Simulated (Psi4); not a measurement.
# OCS (carbonyl sulfide): wB97X-V/def2-TZVP

Aim: the vertical ionisation energy of OCS (carbonyl sulfide) at wB97X-V/def2-TZVP, from 2 runs. 

Program for the calculation: Psi4 1.11.

**The experiment to reproduce.**

NIST CCCBDB quotes, for the gas: dipole moment 0.71 D.

How close the calculation comes is told below.

### Step 1. The system as given

The species is OCS (3 atoms), meant as a singlet with charge 0. SMILES: `O=C=S`. Geometry: relaxed at PBE0-D4/def2-TZVP.

Bond lengths: O1–C2 1.152 Å, C2–S3 1.558 Å. Angles: O1–C2–S3 180.0°.

### Step 2. The energy at wB97X-V/def2-TZVP

run_ase.py

```python
import numpy as np
from ase.calculators.psi4 import Psi4
from ase import Atoms

mol = Atoms(['O', 'C', 'S'], positions=[
    [0.921990, 0.684410, 0.582150],
    [0.096740, 0.071800, 0.061080],
    [-1.018720, -0.756210, -0.643230],
])
calc = Psi4(atoms=mol, method='wb97x-v', basis='def2-TZVP', memory='1600MB', num_threads=1, charge=0, multiplicity=1, label='psi4-calc')
calc.psi4.set_options({'puream': True, 'e_convergence': 1e-09, 'd_convergence': 1e-08, 'scf_type': 'pk', 'dft_radial_points': 99, 'dft_spherical_points': 590})
mol.calc = calc

print(f'energy: {mol.get_potential_energy():.6f} eV')
```

Started as:

```
$ python run_ase.py
```

psi4-calc.dat (excerpt; [...] marks lines left out):

```text
[...]
  Running in c1 symmetry.
[...]
  Nuclear repulsion =   79.654995893813847
[...]
  Multiplicity = 1
[...]
  Nalpha       = 15
  Nbeta        = 15
[...]
    Number of basis functions: 99
[...]
   @RKS iter   1:  -511.41910119455270   -4.58087e-01   5.22518e-03 ADIIS/DIIS
[...]
   @RKS iter  11:  -511.49782166084805   -4.71800e-12   2.69012e-09 DIIS
[...]
    Orbital Energies [Eh]
    ---------------------
    Doubly Occupied:
       1A    -88.890782     2A    -19.300818     3A    -10.438899
       4A     -8.070907     5A     -6.026946     6A     -6.020328
       7A     -6.020328     8A     -1.279524     9A     -0.955318
      10A     -0.670773    11A     -0.599780    12A     -0.599780
      13A     -0.580960    14A     -0.401511    15A     -0.401511
[...]
  @RKS Final Energy:  -511.49782166084805
   => Energetics <=
    Nuclear Repulsion Energy =             79.6549958938138474
    One-Electron Energy =                -861.9112513639158806
    Two-Electron Energy =                 299.9319655402225635
    DFT Exchange-Correlation Energy =     -29.2980485016053116
    Empirical Dispersion Energy =           0.0000000000000000
    VV10 Nonlocal Energy =                  0.1245167706367268
    Total Energy =                       -511.4978216608480466
[...]
 Multipole Moments:
 ------------------------------------------------------------------------------------
     Multipole            Electronic (a.u.)      Nuclear  (a.u.)        Total (a.u.)
 ------------------------------------------------------------------------------------
 L = 1.  Multiply by 2.5417464519 to convert [e a0] to [Debye]
 Dipole X            :         -0.1598235           -0.0137852           -0.1736086
 Dipole Y            :         -0.1186444           -0.0102329           -0.1288773
 Dipole Z            :         -0.1009140           -0.0087041           -0.1096181
 Magnitude           :                                                    0.2424158
[...]
```

Standard output:

```text
energy: -13918.564676 eV
```

It took 16 s on 1 thread of Intel Xeon 6975P-C (Granite Rapids), shared host; peak memory 0.91 GiB.

### Step 3. The doublet cation, same level

cos.json

```json
{
 "schema_name": "qcschema_input",
 "schema_version": 1,
 "molecule": {
  "schema_name": "qcschema_molecule",
  "schema_version": 2,
  "symbols": ["O", "C", "S"],
  "geometry": [1.74230859, 1.29334746, 1.10010406, 0.18281211, 0.13568234, 0.11542447, -1.9251018, -1.42902979, -1.21552854],
  "molecular_charge": 1,
  "molecular_multiplicity": 2,
  "fix_symmetry": "c1"
 },
 "driver": "energy",
 "model": {
  "method": "wb97x-v",
  "basis": "def2-TZVP"
 },
 "keywords": {
  "reference": "uks",
  "puream": true,
  "e_convergence": 1e-09,
  "d_convergence": 1e-08,
  "scf_type": "pk",
  "dft_radial_points": 99,
  "dft_spherical_points": 590,
  "maxiter": 100
 }
}
```

Started as:

```
$ psi4 --qcschema cos.json -n 1 --memory 1600MB
```

stdout (excerpt; [...] marks lines left out):

```text
[...]
  Running in c1 symmetry.
[...]
  Nuclear repulsion =   79.654995880865258
[...]
  Multiplicity = 2
[...]
  Nalpha       = 15
  Nbeta        = 14
[...]
    Number of basis functions: 99
[...]
   @UKS iter   1:  -511.00201635770935   -4.10026e-02   4.57970e-03 DIIS/ADIIS
[...]
   @UKS iter  15:  -511.08419071342774   -7.95808e-12   7.50798e-09 DIIS
[...]
   @S^2 Observed:                7.661359028E-01
[...]
    Orbital Energies [Eh]
    ---------------------
    Alpha Occupied:
       1A    -89.251034     2A    -19.617025     3A    -10.728678
       4A     -8.425418     5A     -6.386746     6A     -6.378860
       7A     -6.370414     8A     -1.574129     9A     -1.288268
      10A     -0.958785    11A     -0.898401    12A     -0.889506
      13A     -0.883395    14A     -0.742309    15A     -0.706969
    Alpha Virtual:
      16A     -0.239546    17A     -0.225388    18A     -0.141381
      19A     -0.074163    20A      0.022107    21A      0.059378
      22A      0.068038    23A      0.107125    24A      0.108125
      25A      0.135099    26A      0.144388    27A      0.149007
[...]
  @UKS Final Energy:  -511.08419071342774
   => Energetics <=
    Nuclear Repulsion Energy =             79.6549958808652576
    One-Electron Energy =                -852.3983116409733611
    Two-Electron Energy =                 290.6617743128621782
    DFT Exchange-Correlation Energy =     -29.1244489440634204
    Empirical Dispersion Energy =           0.0000000000000000
    VV10 Nonlocal Energy =                  0.1217996778816190
    Total Energy =                       -511.0841907134277449
[...]
 Multipole Moments:
 ------------------------------------------------------------------------------------
     Multipole            Electronic (a.u.)      Nuclear  (a.u.)        Total (a.u.)
 ------------------------------------------------------------------------------------
 L = 1.  Multiply by 2.5417464519 to convert [e a0] to [Debye]
 Dipole X            :          0.0000010            0.0000003            0.0000012
 Dipole Y            :         -0.0000013           -0.0000001           -0.0000014
 Dipole Z            :         -0.6583336           -0.0192484           -0.6775821
 Magnitude           :                                                    0.6775821
[...]
```

The result, in JSON:

```text
{
 "driver": "energy",
 "model": {
  "method": "wb97x-v",
  "basis": "def2-TZVP"
 },
 "success": true,
 "return_result": -511.08419071342774,
 "properties": {
  "calcinfo_nbasis": 99,
  "calcinfo_nmo": 99,
  "calcinfo_nalpha": 15,
  "calcinfo_nbeta": 14,
  "calcinfo_natom": 3,
  "nuclear_repulsion_energy": 79.65499588086526,
  "return_energy": -511.08419071342774,
  "scf_one_electron_energy": -852.3983116409734,
  "scf_two_electron_energy": 290.6617743128622,
  "scf_vv10_energy": 0.12179967788161901,
  "scf_xc_energy": -29.12444894406342,
  "scf_dipole_moment": [1.2406931807687443e-06, -1.3814460891630731e-06, -0.6775820726119808],
  "scf_total_energy": -511.08419071342774,
  "scf_iterations": 15
 }
}
```

Run time: 24 s. Hardware: 1 thread of Intel Xeon 6975P-C (Granite Rapids), shared host; peak memory 0.9 GiB.

### Step 4. Summary of results

At wB97X-V/def2-TZVP:

```
                                          quantity          value
                         singlet OCS: total energy  -511.49782 Eh
                        singlet OCS: dipole moment         0.62 D
                          singlet OCS: HOMO energy      -10.93 eV
                          singlet OCS: LUMO energy        1.48 eV
                        singlet OCS: HOMO–LUMO gap       12.40 eV
                      doublet cation: total energy  -511.08419 Eh
doublet cation: HOMO energy (highest over α and β)      -18.88 eV
 doublet cation: LUMO energy (lowest over α and β)      -11.61 eV
                              doublet cation: ⟨S²⟩          0.766
vertical ionisation energy (to the doublet cation)      11.255 eV
```

What this shows: The vertical ionisation energy comes to 11.26 eV (260 kcal/mol). −ε(HOMO) before ionisation, 10.93 eV, is 0.33 eV below this ionisation energy. At wB97X-V/def2-TZVP: Experiment gives 0.71 D for the dipole moment (NIST CCCBDB), so the computed value is 0.09 D (13 %) too low.
